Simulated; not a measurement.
Problem. Al (fcc (Cu type), Fm-3m) is relaxed with DFT-PBEsol with PAW potentials. What lattice parameters of the conventional cell result?

Solution. a = 4.014 Å.

Measured, for comparison: a (Å) 4.018 [static lattice; 0 K; as given in Daniel Mejia-Rodriguez, S. B. Trickey, Physical review. B. (2018), arXiv:1807.09216] against 4.014. The calculation is for a static lattice.

The cell was relaxed with PBEsol under the symmetry of its start.

Potentials: the earlier of the program's two PAW sets. The files were generated under PBE; for other functionals the program regenerates the frozen cores, and for LDA and PBEsol the local potential too.
